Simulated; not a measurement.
Rutile SnO2 was calculated with r²SCAN+SOC (PAW).

Settings: plane-wave cutoff 560 eV, 8×8×10 k mesh (along the axes of the cell as run), Fermi–Dirac smearing 0.01 eV, PAW data made under PBE.

Shape and atoms are relaxed at each volume.

The direct gap at Γ against volume; x = 100 ln(V/12.083 Å³). One gap is withheld.

```json
[
 {"V (Å³/atom)": "11.600", "x": "-4.08", "gap (eV)": "2.240"},
 {"V (Å³/atom)": "11.842", "x": "-2.01", "gap (eV)": "2.001"},
 {"V (Å³/atom)": "12.083", "x": "0.00", "gap (eV)": "1.777"},
 {"V (Å³/atom)": "12.325", "x": "1.98", "gap (eV)": "1.568"},
 {"V (Å³/atom)": "12.567", "x": "3.93", "gap (eV)": "?"}
]
```

Q: Fit a straight line to the rows shown, give the volume deformation potential and predict the withheld gap.

A: Means of the 4 rows: x̄ = -1.027, ȳ = 1.8965 eV. Σ(x − x̄)(y − ȳ) = -2.2620 and Σ(x − x̄)² = 20.384, so the slope is -0.1110 eV per unit of x, and dE_g/d ln V = -11.1 eV. At x = 3.93: 1.8965 + (-0.1110) × (3.93 − (-1.027)) = 1.346 eV. The run gives 1.375 eV, 0.029 eV above the line, as the curve bends the same way over all rows.

Measured, for comparison: band gap 3.81 eV (zero-point renormalisation of 215 meV (computed, non-adiabatic AHC, without the lattice-expansion part) added back to the 1.8 K gap of row gap-pnictides:imet4609:SnO2_rut; as tabulated in Miglio et al. (2020), arXiv:2011.12765). Computed less measured: band gap -2.03 eV.
